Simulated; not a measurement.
# AlN₂ (quartet): PBE, r2SCAN, PBE0, B3LYP, wB97M-V, B2PLYP over vertical spin and charge gaps, cc-pVTZ

Aim: run AlN₂ (quartet) with these functionals over vertical spin and charge gaps, and hold them against the top wave-function level at the same points.

Method: cc-pVTZ, all electrons in the functionals, frozen cores in the correlation of double hybrids and RPA; program: unnamed code, Gaussian basis.

The runs, in order: PBE, r2SCAN, PBE0, B3LYP, wB97M-V, B2PLYP, at charge 0, quartet; charge 0, doublet; charge 0, sextet; charge 1, triplet; charge 1, quintet.

6 further runs of the same task are left out: 1 for a known fault of the program, 5 set aside as unsound or not needed.

## Step 1: The system

The geometry is a PBE0/def2-TZVP stationary point (not a proven minimum).

3 atoms, charge 0, spin multiplicity 4.

Atoms are counted from 1 here; the program's logs count them from 0.

Bond lengths: Al1–N2 1.785 Å, N2–N3 1.137 Å. Angles: Al1–N2–N3 180.0°.

No dispersion term is added; wB97M-V holds VV10 nonlocal correlation. B3LYP takes the VWN-RPA correlation.

The geometry shown and the zero of energy belong to the point charge 0, quartet. The yardstick, UCCSD(T), and other wave-function levels (R restricted, U unrestricted, valence and pair active spaces) come from earlier runs.

## Step 2: PBE, charge 0, quartet

The input, in.yaml:

```yaml
crystal:
  periodic: [false, false, false]
  atoms:
    - {symbol: Al, position_ang: [0.000000, 0.000000, 1.569200]}
    - {symbol: N, position_ang: [0.000000, 0.000000, -0.216000]}
    - {symbol: N, position_ang: [0.000000, 0.000000, -1.353200]}
basis:
  gaussian: {orbitals: cc-pVTZ}
magnetization: {spin_polarized: true, initial_magnetization: 3}
hamiltonian: {xc: {name: PBE}}
output: {orbitals: {seedname: orbitals}}
```

On the command line:

```bash
$ dft run in.yaml --threads 2 --pin off --events-out ev --progress --plain --max-ram 24576MiB --backend cuda --devices 0, --max-vram 18GiB
```

Output, shortened:

```text
Functional definition: PBE
  name "PBE"
  cite "Perdew, Burke & Ernzerhof, Phys. Rev. Lett. 77, 3865 (1996) doi:10.1103/PhysRevLett.77.3865"
  parent pbe
[...]
623 factors; their error is unknown
[...]
mean field -9568.12299668 eV, -351.6220346213 hartree, gradient 1.2e-5 eV, S^2 3.755413; 0 other end points of the search recorded, 0 dependent functions left out
reference -9568.12302807 eV, -351.6220357749 hartree; 15, 12 occupied and 79, 82 virtual orbitals, 623 factors
Total energy: -9568.12302807 eV, -351.6220357749 hartree
```

It took 9.5 s on 1 × H100 (card shared with other runs) with 2 threads of AMD EPYC 7R13, shared host; peak host memory 0.77 GiB.

From the report: ⟨S²⟩ of the determinant 3.755 (pure quartet: 3.75).

## Step 3: PBE, charge 0, doublet

in.yaml: that of step 2 with these lines changed.

```diff
@@ -8,3 +8,3 @@
   gaussian: {orbitals: cc-pVTZ}
-magnetization: {spin_polarized: true, initial_magnetization: 3}
+magnetization: {spin_polarized: true, initial_magnetization: 1}
 hamiltonian: {xc: {name: PBE}}
```

Same command.

Output, shortened:

```text
Functional definition: PBE
  name "PBE"
  cite "Perdew, Burke & Ernzerhof, Phys. Rev. Lett. 77, 3865 (1996) doi:10.1103/PhysRevLett.77.3865"
  parent pbe
[...]
623 factors; their error is unknown
[...]
mean field -9569.74345976 eV, -351.6815855412 hartree, gradient 4.7e-5 eV, S^2 0.754913; 5 other end points of the search recorded, 0 dependent functions left out
reference -9569.74348790 eV, -351.6815865753 hartree; 14, 13 occupied and 80, 81 virtual orbitals, 623 factors
Total energy: -9569.74348790 eV, -351.6815865753 hartree
```

It took 9.5 s on 1 × H100 (card shared with other runs) with 2 threads of AMD EPYC 7R13, shared host; peak host memory 0.77 GiB.

From the report: ⟨S²⟩ of the determinant 0.755 (pure doublet: 0.75).

From charge 0, quartet: -37.4 kcal/mol.

## Step 4: PBE, charge 0, sextet

in.yaml: that of step 3 with these lines changed.

```diff
@@ -8,3 +8,3 @@
   gaussian: {orbitals: cc-pVTZ}
-magnetization: {spin_polarized: true, initial_magnetization: 1}
+magnetization: {spin_polarized: true, initial_magnetization: 5}
 hamiltonian: {xc: {name: PBE}}
```

Same command.

Output, shortened:

```text
Functional definition: PBE
  name "PBE"
  cite "Perdew, Burke & Ernzerhof, Phys. Rev. Lett. 77, 3865 (1996) doi:10.1103/PhysRevLett.77.3865"
  parent pbe
[...]
623 factors; their error is unknown
[...]
mean field -9560.21740669 eV, -351.3315095479 hartree, gradient 1.4e-5 eV, S^2 8.754773; 14 other end points of the search recorded, 0 dependent functions left out
reference -9560.21743837 eV, -351.3315107120 hartree; 16, 11 occupied and 78, 83 virtual orbitals, 623 factors
Total energy: -9560.21743837 eV, -351.3315107120 hartree
```

Wall time 15 s (1 × H100 (card shared with other runs) with 2 threads of AMD EPYC 7R13, shared host); peak host memory 0.77 GiB.

From the report: ⟨S²⟩ of the determinant 8.755 (pure sextet: 8.75).

From charge 0, quartet: +182.3 kcal/mol.

## Step 5: PBE, charge 1, triplet

in.yaml: that of step 4 with these lines changed.

```diff
@@ -8,3 +8,4 @@
   gaussian: {orbitals: cc-pVTZ}
-magnetization: {spin_polarized: true, initial_magnetization: 5}
+total_charge: 1
+magnetization: {spin_polarized: true, initial_magnetization: 2}
 hamiltonian: {xc: {name: PBE}}
```

Same command.

Output, shortened:

```text
Functional definition: PBE
  name "PBE"
  cite "Perdew, Burke & Ernzerhof, Phys. Rev. Lett. 77, 3865 (1996) doi:10.1103/PhysRevLett.77.3865"
  parent pbe
[...]
623 factors; their error is unknown
[...]
mean field -9560.84577158 eV, -351.3546015316 hartree, gradient 3.3e-5 eV, S^2 2.002516; 4 other end points of the search recorded, 0 dependent functions left out
reference -9560.84580732 eV, -351.3546028450 hartree; 14, 12 occupied and 80, 82 virtual orbitals, 623 factors
Total energy: -9560.84580732 eV, -351.3546028450 hartree
```

It took 7.5 s on 1 × H100 (card shared with other runs) with 2 threads of AMD EPYC 7R13, shared host; peak host memory 0.77 GiB.

From the report: ⟨S²⟩ of the determinant 2.003 (pure triplet: 2.00).

From charge 0, quartet: +167.8 kcal/mol.

## Step 6: PBE, charge 1, quintet

in.yaml: that of step 5 with these lines changed.

```diff
@@ -9,3 +9,3 @@
 total_charge: 1
-magnetization: {spin_polarized: true, initial_magnetization: 2}
+magnetization: {spin_polarized: true, initial_magnetization: 4}
 hamiltonian: {xc: {name: PBE}}
```

Same command.

Output, shortened:

```text
Functional definition: PBE
  name "PBE"
  cite "Perdew, Burke & Ernzerhof, Phys. Rev. Lett. 77, 3865 (1996) doi:10.1103/PhysRevLett.77.3865"
  parent pbe
[...]
623 factors; their error is unknown
[...]
mean field -9554.97033569 eV, -351.1386832451 hartree, gradient 1.3e-5 eV, S^2 6.009886; 4 other end points of the search recorded, 0 dependent functions left out
reference -9554.97037195 eV, -351.1386845778 hartree; 15, 11 occupied and 79, 83 virtual orbitals, 623 factors
Total energy: -9554.97037195 eV, -351.1386845778 hartree
```

Run time: 9 s. Hardware: 1 × H100 (card shared with other runs) with 2 threads of AMD EPYC 7R13, shared host; peak host memory 0.77 GiB.

From the report: ⟨S²⟩ of the determinant 6.010 (pure quintet: 6.00).

From charge 0, quartet: +303.3 kcal/mol.

## Step 7: r2SCAN, charge 0, quartet

in.yaml: that of step 6 with these lines changed.

```diff
@@ -8,5 +8,3 @@
   gaussian: {orbitals: cc-pVTZ}
-total_charge: 1
-magnetization: {spin_polarized: true, initial_magnetization: 4}
-hamiltonian: {xc: {name: PBE}}
-output: {orbitals: {seedname: orbitals}}
+magnetization: {spin_polarized: true, initial_magnetization: 3}
+hamiltonian: {xc: {name: r2SCAN}}
```

Same command.

Output, shortened:

```text
Functional definition: r2SCAN
  name "r2SCAN"
  cite "Furness, Kaplan, Ning, Perdew & Sun, J. Phys. Chem. Lett. 11, 8208 (2020) doi:10.1021/acs.jpclett.0c02405"
  cite "Furness, Kaplan, Ning, Perdew & Sun, J. Phys. Chem. Lett. 11, 9248 (2020) doi:10.1021/acs.jpclett.0c03077"
  parent r2scan
[...]
623 factors; their error is unknown
[...]
mean field -9572.93805035 eV, -351.7989845798 hartree, gradient 2.2e-5 eV, S^2 3.765115; 0 other end points of the search recorded, 0 dependent functions left out
reference -9572.93806340 eV, -351.7989850595 hartree; 15, 12 occupied and 79, 82 virtual orbitals, 623 factors
Total energy: -9572.93806340 eV, -351.7989850595 hartree
```

Run time: 11 s. Hardware: 1 × H100 (card shared with other runs) with 2 threads of AMD EPYC 7R13, shared host; peak host memory 0.78 GiB.

From the report: ⟨S²⟩ of the determinant 3.765 (pure quartet: 3.75).

## Step 8: r2SCAN, charge 0, doublet

in.yaml: that of step 7 with these lines changed.

```diff
@@ -8,3 +8,3 @@
   gaussian: {orbitals: cc-pVTZ}
-magnetization: {spin_polarized: true, initial_magnetization: 3}
+magnetization: {spin_polarized: true, initial_magnetization: 1}
 hamiltonian: {xc: {name: r2SCAN}}
```

Same command.

Output, shortened:

```text
Functional definition: r2SCAN
  name "r2SCAN"
  cite "Furness, Kaplan, Ning, Perdew & Sun, J. Phys. Chem. Lett. 11, 8208 (2020) doi:10.1021/acs.jpclett.0c02405"
  cite "Furness, Kaplan, Ning, Perdew & Sun, J. Phys. Chem. Lett. 11, 9248 (2020) doi:10.1021/acs.jpclett.0c03077"
  parent r2scan
[...]
623 factors; their error is unknown
[...]
mean field -9574.28097872 eV, -351.8483362873 hartree, gradient 1.4e-5 eV, S^2 0.760796; 2 other end points of the search recorded, 0 dependent functions left out
reference -9574.28099095 eV, -351.8483367366 hartree; 14, 13 occupied and 80, 81 virtual orbitals, 623 factors
Total energy: -9574.28099095 eV, -351.8483367366 hartree
```

Run time: 12 s. Hardware: 1 × H100 (card shared with other runs) with 2 threads of AMD EPYC 7R13, shared host; peak host memory 0.79 GiB.

From the report: ⟨S²⟩ of the determinant 0.761 (pure doublet: 0.75).

From charge 0, quartet: -31.0 kcal/mol.

## Step 9: r2SCAN, charge 0, sextet

in.yaml: that of step 8 with these lines changed.

```diff
@@ -8,3 +8,4 @@
   gaussian: {orbitals: cc-pVTZ}
-magnetization: {spin_polarized: true, initial_magnetization: 1}
+magnetization: {spin_polarized: true, initial_magnetization: 5}
 hamiltonian: {xc: {name: r2SCAN}}
+output: {forces: true}
```

Same command.

Output:

```text
Functional definition: r2SCAN
  name "r2SCAN"
  cite "Furness, Kaplan, Ning, Perdew & Sun, J. Phys. Chem. Lett. 11, 8208 (2020) doi:10.1021/acs.jpclett.0c02405"
  cite "Furness, Kaplan, Ning, Perdew & Sun, J. Phys. Chem. Lett. 11, 9248 (2020) doi:10.1021/acs.jpclett.0c03077"
  parent r2scan
  parameter k0 = 0.174
  parameter k1 = 0.065
  parameter a1 = 4.9479
  exchange = r2scan_x(k0 = k0, k1 = k1, a1 = a1)
  correlation = r2scan_c
623 factors; their error is unknown
mean field evaluation 1: about -9559.4969 eV, gradient 3.7e1 eV
mean field evaluation 2: about -9519.2288 eV, gradient 8.0e1 eV
mean field evaluation 4: about -9564.9894 eV, gradient 5.5e0 eV
mean field evaluation 8: about -9565.1394 eV, gradient 2.8e-2 eV
mean field evaluation 16: about -9565.1272 eV, gradient 5.7e-5 eV
mean field evaluation 32: about -9565.3581 eV, gradient 1.7e-5 eV
mean field evaluation 64: about -9565.3581 eV, gradient 5.7e-3 eV
mean field evaluation 96: about -9564.7584 eV, gradient 7.5e0 eV
mean field -9565.35814186 eV, -351.5204280808 hartree, gradient 5.8e-6 eV, S^2 8.762153; 12 other end points of the search recorded, 0 dependent functions left out
the calculation of the forces begins
reference -9565.35815453 eV, -351.5204285464 hartree; 16, 11 occupied and 78, 83 virtual orbitals, 623 factors
Total energy: -9565.35815453 eV, -351.5204285464 hartree
Atom 0 at     0.000000     0.000000     1.569200 Å, force    -0.000000     0.000000     1.730901 eV/Å
Atom 1 at     0.000000     0.000000    -0.216000 Å, force     0.000000    -0.000000    16.930095 eV/Å
Atom 2 at     0.000000     0.000000    -1.353200 Å, force    -0.000000     0.000000   -18.660996 eV/Å
Dipole moment:    -0.000000     0.000000     0.161758 e Å
```

It took 10 s on 1 × H100 (card shared with other runs) with 2 threads of AMD EPYC 7R13, shared host; peak host memory 0.79 GiB.

From the report: ⟨S²⟩ of the determinant 8.762 (pure sextet: 8.75).

From charge 0, quartet: +174.8 kcal/mol.

## Step 10: r2SCAN, charge 1, triplet

in.yaml: that of step 9 with these lines changed.

```diff
@@ -8,3 +8,4 @@
   gaussian: {orbitals: cc-pVTZ}
-magnetization: {spin_polarized: true, initial_magnetization: 5}
+total_charge: 1
+magnetization: {spin_polarized: true, initial_magnetization: 2}
 hamiltonian: {xc: {name: r2SCAN}}
```

Launched as before.

Output:

```text
Functional definition: r2SCAN
  name "r2SCAN"
  cite "Furness, Kaplan, Ning, Perdew & Sun, J. Phys. Chem. Lett. 11, 8208 (2020) doi:10.1021/acs.jpclett.0c02405"
  cite "Furness, Kaplan, Ning, Perdew & Sun, J. Phys. Chem. Lett. 11, 9248 (2020) doi:10.1021/acs.jpclett.0c03077"
  parent r2scan
  parameter k0 = 0.174
  parameter k1 = 0.065
  parameter a1 = 4.9479
  exchange = r2scan_x(k0 = k0, k1 = k1, a1 = a1)
  correlation = r2scan_c
623 factors; their error is unknown
mean field evaluation 1: about -9528.9313 eV, gradient 7.4e1 eV
mean field evaluation 2: about -9162.9466 eV, gradient 1.7e2 eV
mean field evaluation 4: about -9535.4522 eV, gradient 6.8e1 eV
mean field evaluation 8: about -9565.6028 eV, gradient 4.0e-1 eV
mean field evaluation 16: about -9565.5950 eV, gradient 1.8e-3 eV
mean field evaluation 32: about -9565.4762 eV, gradient 4.1e0 eV
mean field -9565.59499654 eV, -351.5291323296 hartree, gradient 5.2e-5 eV, S^2 2.007003; 4 other end points of the search recorded, 0 dependent functions left out
the calculation of the forces begins
reference -9565.59501035 eV, -351.5291328371 hartree; 14, 12 occupied and 80, 82 virtual orbitals, 623 factors
Total energy: -9565.59501035 eV, -351.5291328371 hartree
Atom 0 at     0.000000     0.000000     1.569200 Å, force    -0.000000     0.000000     0.881410 eV/Å
Atom 1 at     0.000000     0.000000    -0.216000 Å, force     0.000000    -0.000000    -2.001928 eV/Å
Atom 2 at     0.000000     0.000000    -1.353200 Å, force    -0.000000     0.000000     1.120518 eV/Å
Dipole moment:    -0.000000    -0.000000     0.977320 e Å
```

Run time: 12 s. Hardware: 1 × H100 (card shared with other runs) with 2 threads of AMD EPYC 7R13, shared host; peak host memory 0.78 GiB.

From the report: ⟨S²⟩ of the determinant 2.007 (pure triplet: 2.00).

From charge 0, quartet: +169.3 kcal/mol.

## Step 11: r2SCAN, charge 1, quintet

in.yaml: that of step 10 with these lines changed.

```diff
@@ -9,3 +9,3 @@
 total_charge: 1
-magnetization: {spin_polarized: true, initial_magnetization: 2}
+magnetization: {spin_polarized: true, initial_magnetization: 4}
 hamiltonian: {xc: {name: r2SCAN}}
```

The command is unchanged.

Output:

```text
Functional definition: r2SCAN
  name "r2SCAN"
  cite "Furness, Kaplan, Ning, Perdew & Sun, J. Phys. Chem. Lett. 11, 8208 (2020) doi:10.1021/acs.jpclett.0c02405"
  cite "Furness, Kaplan, Ning, Perdew & Sun, J. Phys. Chem. Lett. 11, 9248 (2020) doi:10.1021/acs.jpclett.0c03077"
  parent r2scan
  parameter k0 = 0.174
  parameter k1 = 0.065
  parameter a1 = 4.9479
  exchange = r2scan_x(k0 = k0, k1 = k1, a1 = a1)
  correlation = r2scan_c
623 factors; their error is unknown
mean field evaluation 1: about -9542.9057 eV, gradient 6.1e1 eV
mean field evaluation 2: about -9427.9659 eV, gradient 1.2e2 eV
mean field evaluation 4: about -9551.9415 eV, gradient 3.8e1 eV
mean field evaluation 8: about -9559.9472 eV, gradient 8.2e-2 eV
mean field evaluation 16: about -9559.9355 eV, gradient 7.6e-5 eV
mean field -9559.93553082 eV, -351.3211508007 hartree, gradient 1.5e-5 eV, S^2 6.021860; 1 other end points of the search recorded, 0 dependent functions left out
the calculation of the forces begins
reference -9559.93554486 eV, -351.3211513165 hartree; 15, 11 occupied and 79, 83 virtual orbitals, 623 factors
Total energy: -9559.93554486 eV, -351.3211513165 hartree
Atom 0 at     0.000000     0.000000     1.569200 Å, force    -0.000000     0.000000    -0.933839 eV/Å
Atom 1 at     0.000000     0.000000    -0.216000 Å, force    -0.000000    -0.000000     7.683372 eV/Å
Atom 2 at     0.000000     0.000000    -1.353200 Å, force     0.000000     0.000000    -6.749533 eV/Å
Dipole moment:    -0.000000    -0.000000     0.542067 e Å
```

Run time: 8.5 s. Hardware: 1 × H100 (card shared with other runs) with 2 threads of AMD EPYC 7R13, shared host; peak host memory 0.79 GiB.

From the report: ⟨S²⟩ of the determinant 6.022 (pure quintet: 6.00).

From charge 0, quartet: +299.8 kcal/mol.

## Step 12: PBE0, charge 0, quartet

in.yaml: that of step 11 with these lines changed.

```diff
@@ -8,5 +8,4 @@
   gaussian: {orbitals: cc-pVTZ}
-total_charge: 1
-magnetization: {spin_polarized: true, initial_magnetization: 4}
-hamiltonian: {xc: {name: r2SCAN}}
-output: {forces: true}
+magnetization: {spin_polarized: true, initial_magnetization: 3}
+hamiltonian: {xc: {name: PBE0}}
+output: {orbitals: {seedname: orbitals}}
```

The command is unchanged.

Output, shortened:

```text
Functional definition: PBE0
  name "PBE0"
  cite "Adamo & Barone, J. Chem. Phys. 110, 6158 (1999) doi:10.1063/1.478522"
  cite "Perdew, Burke & Ernzerhof, Phys. Rev. Lett. 77, 3865 (1996) doi:10.1103/PhysRevLett.77.3865"
  parent pbe
[...]
641 factors; their error is unknown
[...]
mean field -9568.39276150 eV, -351.6319482956 hartree, gradient 1.9e-5 eV, S^2 3.766756; 1 other end points of the search recorded, 0 dependent functions left out
reference -9568.39278515 eV, -351.6319491647 hartree; 15, 12 occupied and 79, 82 virtual orbitals, 641 factors
Total energy: -9568.39278515 eV, -351.6319491647 hartree
```

Run time: 11 s. Hardware: 1 × H100 (card shared with other runs) with 2 threads of AMD EPYC 7R13, shared host; peak host memory 0.78 GiB.

From the report: ⟨S²⟩ of the determinant 3.767 (pure quartet: 3.75).

## Step 13: PBE0, charge 0, doublet

in.yaml: that of step 12 with these lines changed.

```diff
@@ -8,3 +8,3 @@
   gaussian: {orbitals: cc-pVTZ}
-magnetization: {spin_polarized: true, initial_magnetization: 3}
+magnetization: {spin_polarized: true, initial_magnetization: 1}
 hamiltonian: {xc: {name: PBE0}}
```

Same command.

Output, shortened:

```text
Functional definition: PBE0
  name "PBE0"
  cite "Adamo & Barone, J. Chem. Phys. 110, 6158 (1999) doi:10.1063/1.478522"
  cite "Perdew, Burke & Ernzerhof, Phys. Rev. Lett. 77, 3865 (1996) doi:10.1103/PhysRevLett.77.3865"
  parent pbe
[...]
641 factors; their error is unknown
[...]
mean field -9570.09138756 eV, -351.6943716520 hartree, gradient 3.3e-5 eV, S^2 0.758132; 1 other end points of the search recorded, 0 dependent functions left out
reference -9570.09140862 eV, -351.6943724258 hartree; 14, 13 occupied and 80, 81 virtual orbitals, 641 factors
Total energy: -9570.09140862 eV, -351.6943724258 hartree
```

It took 9 s on 1 × H100 (card shared with other runs) with 2 threads of AMD EPYC 7R13, shared host; peak host memory 0.79 GiB.

From the report: ⟨S²⟩ of the determinant 0.758 (pure doublet: 0.75).

From charge 0, quartet: -39.2 kcal/mol.

## Step 14: PBE0, charge 0, sextet

in.yaml: that of step 13 with these lines changed.

```diff
@@ -8,4 +8,4 @@
   gaussian: {orbitals: cc-pVTZ}
-magnetization: {spin_polarized: true, initial_magnetization: 1}
+magnetization: {spin_polarized: true, initial_magnetization: 5}
 hamiltonian: {xc: {name: PBE0}}
-output: {orbitals: {seedname: orbitals}}
+output: {forces: true, orbitals: {seedname: orbitals}}
```

The command is unchanged.

Output, shortened:

```text
Functional definition: PBE0
  name "PBE0"
  cite "Adamo & Barone, J. Chem. Phys. 110, 6158 (1999) doi:10.1063/1.478522"
  cite "Perdew, Burke & Ernzerhof, Phys. Rev. Lett. 77, 3865 (1996) doi:10.1103/PhysRevLett.77.3865"
  parent pbe
[...]
641 factors; their error is unknown
[...]
mean field -9560.93114654 eV, -351.3577390036 hartree, gradient 7.2e-6 eV, S^2 8.759969; 3 other end points of the search recorded, 0 dependent functions left out
[...]
reference -9560.93117024 eV, -351.3577398745 hartree; 16, 11 occupied and 78, 83 virtual orbitals, 641 factors
Total energy: -9560.93117024 eV, -351.3577398745 hartree
Atom 0 at     0.000000     0.000000     1.569200 Å, force     0.000000     0.000000     1.470040 eV/Å
Atom 1 at     0.000000     0.000000    -0.216000 Å, force    -0.000000    -0.000000    17.073268 eV/Å
Atom 2 at     0.000000     0.000000    -1.353200 Å, force    -0.000000     0.000000   -18.543308 eV/Å
Dipole moment:    -0.000000     0.000000     0.205173 e Å
```

Run time: 14 s. Hardware: 1 × H100 (card shared with other runs) with 2 threads of AMD EPYC 7R13, shared host; peak host memory 0.79 GiB.

From the report: ⟨S²⟩ of the determinant 8.760 (pure sextet: 8.75).

From charge 0, quartet: +172.1 kcal/mol.

Orbitals, density, ELF and potential are computed afterwards from the orbital file.

Frontier orbitals at PBE0/cc-pVTZ (alpha spin), with the share of their density that lies nearest to each atom:

```csv
orbital,energy (eV),lies on
HOMO-1,-5.66,N3 37 %; Al1 35 %; N2 28 %
HOMO,-3.84,Al1 77 %; N2 14 %; N3 9 %
LUMO,-1.76,"Al1 61 %; N2, N3 about 19 % each"
```

ELF in a plane through or near 3 of the atoms.

Ten even steps from '0' (0.00) to '9' (0.98):
```
0000000000000000246777631000
0000000000000000257899864100
0000000000000000268999986300
0000001220000000268999987410
0000012331000000258999987410
0000035664100111147999986310
0000147886311453123479985200
0000168998534786200014764100
0000268985565588116730342000
0000278962383368137761131000
0000278963383668147661131000
0000268985565388117731342000
0000168997534676201114764100
0000147886311453123468985200
0000035664100111147999986310
0000012331000000258999987410
0000001221000000268999987410
0000000000000000268999986300
0000000000000000257899864100
0000000000000000246777631000
```
The map spans 8.3 Å across and 5.2 Å up, centred on the molecule. Atoms in the plane (x, y in Å): Al1 (1.6, 0.0), N2 (-0.2, 0.0), N3 (-1.4, 0.0).

log10 of the density (e/Å³) in the same plane.

Values, 10 rows by 14 columns:
```
-4.0 -4.0 -4.0 -4.0 -3.6 -3.4 -3.1 -2.6 -2.3 -2.1 -2.1 -2.2 -2.6 -3.1
-4.0 -4.0 -3.6 -2.8 -2.5 -2.6 -2.6 -2.2 -1.8 -1.5 -1.5 -1.7 -2.2 -2.7
-4.0 -4.0 -2.9 -2.0 -1.7 -1.8 -1.9 -1.6 -1.4 -1.1 -1.1 -1.3 -1.9 -2.5
-4.0 -3.3 -2.3 -1.2 -0.6 -0.6 -0.7 -0.6 -0.9 -0.7 -0.7 -1.0 -1.7 -2.4
-4.0 -3.0 -1.9 -0.5  0.4  0.4  0.4  0.3 -0.4  0.8  0.3 -0.9 -1.6 -2.4
-4.0 -2.9 -1.8 -0.4  0.7  0.8  0.7  0.5 -0.3  1.5  0.9 -0.9 -1.6 -2.4
-4.0 -3.1 -2.0 -0.8 -0.1 -0.1 -0.1 -0.1 -0.6 -0.3 -0.4 -0.9 -1.6 -2.4
-4.0 -3.6 -2.6 -1.6 -1.1 -1.2 -1.3 -1.1 -1.1 -0.9 -0.9 -1.1 -1.8 -2.4
-4.0 -4.0 -3.1 -2.3 -2.0 -2.1 -2.2 -1.8 -1.5 -1.2 -1.2 -1.4 -2.0 -2.6
-4.0 -4.0 -4.0 -3.4 -3.1 -3.1 -2.9 -2.4 -2.1 -1.8 -1.8 -2.0 -2.4 -2.9
```
The map spans 8.3 Å across and 5.2 Å up, centred on the molecule. Atoms in the plane (x, y in Å): Al1 (1.6, 0.0), N2 (-0.2, 0.0), N3 (-1.4, 0.0).

On the surface of density 0.002 e/bohr³ the electrostatic potential runs from -0.95 V near N3 to 1.76 V near Al1.

The spin density lies nearest to Al1 44 %; N2, N3 about 28 % each.

(Part 1 of 3 ends here.)
